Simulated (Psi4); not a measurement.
**B2PLYP/aug-cc-pVTZ (density fitting, density fitting for correlation, sweep point 9) run of SO2 (sulfur dioxide)**

What is the vertical ionisation energy of SO2 (sulfur dioxide) at B2PLYP/aug-cc-pVTZ (density fitting, density fitting for correlation, sweep point 9)? 

The results are computed with Psi4 1.11.

**Experimental background.**

In its ground state SO$_2$ is a bent molecule with two equivalent, short S–O bonds of multiple-bond character, whose motions are a symmetric stretch $\nu_1$, a bend $\nu_2$ and an antisymmetric stretch $\nu_3$.

For the ground state, FTIR absorption of 1000 µL/L SO$_2$ in SF$_6$ at about atmospheric pressure has its characteristic peak at $1360$ cm$^{-1}$ [2]. The source calls this the symmetrical stretch [2], but the position is that of $\nu_3$; $\nu_1$ lies well below it. The monomer in its stable site in solid argon at 10 K has $\nu_3$ at $1355.0$ cm$^{-1}$ [3], and the small difference may come from the matrix.

Most of the values here are for the excited $\tilde{C}\,^1B_2$ state. Its 0–0 origin, from rotationally resolved UV spectra of earlier work, is $42573.450 \pm 0.004$ cm$^{-1}$ (uncertainties for this state are $2\sigma$) [1]. This origin includes the change in zero-point energy, which puts it roughly 700 cm$^{-1}$ below the difference between the potential minima. The same earlier work gives $\nu_2 = 377.483 \pm 0.004$ cm$^{-1}$, and a Coriolis-deperturbed fit based on earlier data gives $\nu_1 = 960.047 \pm 0.019$ cm$^{-1}$ [1].

IR-UV double resonance fluorescence in a supersonic jet places the $\nu_3$ fundamental at $212.576 \pm 0.006$ cm$^{-1}$ and the deperturbed levels $(0,0,3)$ and $(0,0,5)$ at $890.943 \pm 0.011$ and $1595.795 \pm 0.013$ cm$^{-1}$ [1]. The step from one to three quanta is thus 678 cm$^{-1}$, more than three times the fundamental, so no harmonic ladder describes this mode. Combination levels include $(0,1,1)$ at $582.196 \pm 0.010$ cm$^{-1}$, also deperturbed, and $(1,0,1)$ at $1261.311 \pm 0.007$ cm$^{-1}$ [1].

The effective rotational constants of the $\tilde{C}$ zero-point level, again from earlier work, are $A = 1.15050 \pm 0.00009$, $B = 0.34751 \pm 0.00005$ and $C = 0.26537 \pm 0.00004$ cm$^{-1}$ [1]. With one quantum of $\nu_3$ they become $1.1474 \pm 0.0016$, $0.3444 \pm 0.0005$ and $0.2614 \pm 0.0004$ cm$^{-1}$ [1].

In the absorption band between 190 and 220 nm, trace SO$_2$ in SF$_6$ has a peak at $205.79$ nm, located from the common zero of first-derivative spectra taken with an excimer lamp [4]. It is a single vibronic feature and not a vertical excitation energy.

Double ionisation of an effusive jet by $40.81$ eV photons, followed by electron and ion coincidences, yields O$_2^+$ + S$^+$ with an onset at about $35.3$ eV and peak intensity at about $36.2$ eV [5]. The channel arises from dication states in the region of $^3B_1$, $^1B_1$ and $^1B_2$, and its onset is well above the thermodynamic threshold for ground-state products [5].

Sources

[1] "Observation of b$_2$ symmetry vibrational levels of the SO$_2$ $\tilde{\mbox{C}}$ $^1$B$_2$ state: Vibrational level staggering, Coriolis interactions, and rotation-vibration constants" (2016, arXiv:1604.06817)
[2] "Electrochemical and Infrared Absorption Spectroscopy Detection of SF6 Decomposition Products" (2017, doi:10.3390/s17112627)
[3] "Structure and IR Spectroscopic Properties of HNCO Complexes with SO2 Isolated in Solid Argon" (2021, doi:10.3390/molecules26216441)
[4] "Application of Excimer Lamp in Quantitative Detection of SF6 Decomposition Component SO2" (2021, doi:10.3390/s21248165)
[5] "Abiotic molecular oxygen production -- ionic pathway from sulphur dioxide" (2021, arXiv:2108.12672)

The runs below aren't set against these values.

### Step 1. The molecule

SO2 has 3 atoms, charge 0, and is taken as a singlet. As SMILES, `O=S=O`. The coordinates come from a PBE0-D4/def2-TZVP relaxation.

Bond lengths: O1–S2 1.431 Å, S2–O3 1.431 Å. Angles: O1–S2–O3 118.9°.

### Step 2. A single-point energy at B2PLYP/aug-cc-pVTZ (density fitting, density fitting for correlation, sweep point 9)

Contents of o2s.in:

```
memory 1.6 GB

molecule {
  0 1
  O     -1.84138693     1.22057410    -0.86834805
  S      0.50931899     0.67535032     0.35298194
  O      1.33206795    -1.89592443     0.51536611
  units bohr
  symmetry c1
}

set basis aug-cc-pVTZ
set reference rks
set puream true
set scf_type df
set dft_radial_points 99
set dft_spherical_points 590
set num_frozen_docc 7

energy('b2plyp')
print_variables()
```

Run with:

```console
psi4 -i o2s.in -o o2s.out -n 1
```

o2s.out:

```text
[...]
  Running in c1 symmetry.
[...]
  Nuclear repulsion =  108.393821819493866
[...]
  Multiplicity = 1
[...]
  Nalpha       = 16
  Nbeta        = 16
[...]
    Number of basis functions: 142
[...]
   @DF-RKS iter   1:  -548.07904459005931    4.59571e-02   5.09905e-03 DIIS/ADIIS
[...]
   @DF-RKS iter   7:  -548.26476282506087   -3.15926e-07   9.51538e-07 DIIS
[...]
    Orbital Energies [Eh]
    ---------------------
    Doubly Occupied:
       1A    -90.381737     2A    -19.794374     3A    -19.794355
       4A     -8.551595     5A     -6.398968     6A     -6.397228
       7A     -6.393800     8A     -1.306168     9A     -1.206903
      10A     -0.740692    11A     -0.586468    12A     -0.584436
      13A     -0.574609    14A     -0.443490    15A     -0.442993
      16A     -0.407321
[...]
  @DF-RKS Final Energy:  -548.26476282506087
   => Energetics <=
    Nuclear Repulsion Energy =            108.3938218194938656
    One-Electron Energy =                -970.6494484923759956
    Two-Electron Energy =                 334.4663334417669489
    DFT Exchange-Correlation Energy =     -20.4754695939455900
    Empirical Dispersion Energy =           0.0000000000000000
    VV10 Nonlocal Energy =                  0.0000000000000000
    Total Energy =                       -548.2647628250607568
[...]
 Multipole Moments:
 ------------------------------------------------------------------------------------
     Multipole            Electronic (a.u.)      Nuclear  (a.u.)        Total (a.u.)
 ------------------------------------------------------------------------------------
 L = 1.  Multiply by 2.5417464519 to convert [e a0] to [Debye]
 Dipole X            :          0.4923423            0.0041056            0.4964479
 Dipole Y            :          0.5422024            0.0045215            0.5467239
 Dipole Z            :         -0.0000000           -0.0000000           -0.0000000
 Magnitude           :                                                    0.7384900
[...]
```

Run time: 11 s. Hardware: 1 thread of Intel Xeon at 2.70GHz, shared host; peak memory 1 GiB.

### Step 3. The doublet cation

Contents of job.inp:

```
memory 1.6 GB

molecule mol {
  1 2
  O     -1.84138693     1.22057410    -0.86834805
  S      0.50931899     0.67535032     0.35298194
  O      1.33206795    -1.89592443     0.51536611
  units au
  symmetry c1
}

set basis aug-cc-pVTZ
set reference uks
set puream true
set scf_type df
set dft_radial_points 99
set dft_spherical_points 590
set num_frozen_docc 7
set maxiter 100

e, wfn = energy('b2plyp', return_wfn=True)
```

Run with:

```console
psi4 job.inp job.out -n 1
```

job.out:

```text
[...]
  Running in c1 symmetry.
[...]
  Nuclear repulsion =  108.393821819493866
[...]
  Multiplicity = 2
[...]
  Nalpha       = 16
  Nbeta        = 15
[...]
    Number of basis functions: 142
[...]
   @DF-UKS iter   1:  -547.59975821565263    5.25243e-01   4.83302e-03 DIIS/ADIIS
[...]
   @DF-UKS iter  11:  -547.81190577062966   -6.54071e-08   4.90837e-07 DIIS
[...]
   @S^2 Observed:                7.776821284E-01
[...]
    Orbital Energies [Eh]
    ---------------------
    Alpha Occupied:
       1A    -90.735030     2A    -20.162628     3A    -20.162608
       4A     -8.904413     5A     -6.750809     6A     -6.750661
       7A     -6.747096     8A     -1.656074     9A     -1.561994
      10A     -1.085502    11A     -0.936477    12A     -0.919469
      13A     -0.898001    14A     -0.786807    15A     -0.775460
      16A     -0.775059
    Alpha Virtual:
      17A     -0.398007    18A     -0.207260    19A     -0.179703
      20A     -0.139242    21A     -0.106348    22A     -0.088098
      23A     -0.070138    24A     -0.034582    25A     -0.031611
[...]
  @DF-UKS Final Energy:  -547.81190577062966
   => Energetics <=
    Nuclear Repulsion Energy =            108.3938218194938656
    One-Electron Energy =                -959.8034917384750315
    Two-Electron Energy =                 323.8843687248440233
    DFT Exchange-Correlation Energy =     -20.2866045764925360
    Empirical Dispersion Energy =           0.0000000000000000
    VV10 Nonlocal Energy =                  0.0000000000000000
    Total Energy =                       -547.8119057706297781
[...]
 Multipole Moments:
 ------------------------------------------------------------------------------------
     Multipole            Electronic (a.u.)      Nuclear  (a.u.)        Total (a.u.)
 ------------------------------------------------------------------------------------
 L = 1.  Multiply by 2.5417464519 to convert [e a0] to [Debye]
 Dipole X            :          0.4992969            0.0041056            0.5034025
 Dipole Y            :          0.5498708            0.0045215            0.5543923
 Dipole Z            :          0.0000000           -0.0000000            0.0000000
 Magnitude           :                                                    0.7488424
[...]
```

Run time: 19 s. Hardware: 1 thread of Intel Xeon at 2.70GHz, shared host; peak memory 1 GiB.

### Step 4. Results

At B2PLYP/aug-cc-pVTZ (density fitting, density fitting for correlation, sweep point 9), 7 core orbitals frozen:

```
                                                                quantity          value
                                               singlet SO2: total energy  -548.48963 Eh
                          singlet SO2: HOMO energy (SCF part's orbitals)      -11.08 eV
                          singlet SO2: LUMO energy (SCF part's orbitals)       -2.15 eV
                        singlet SO2: HOMO–LUMO gap (SCF part's orbitals)        8.93 eV
                                            doublet cation: total energy  -548.03704 Eh
doublet cation: HOMO energy (SCF part's orbitals) (highest over α and β)      -19.79 eV
 doublet cation: LUMO energy (SCF part's orbitals) (lowest over α and β)      -13.59 eV
                                                    doublet cation: ⟨S²⟩          0.778
                      vertical ionisation energy (to the doublet cation)      12.316 eV
```

What this shows: The vertical ionisation energy comes to 12.32 eV (284 kcal/mol). The negative HOMO energy of the first species, 11.08 eV, lies 1.23 eV below that difference.
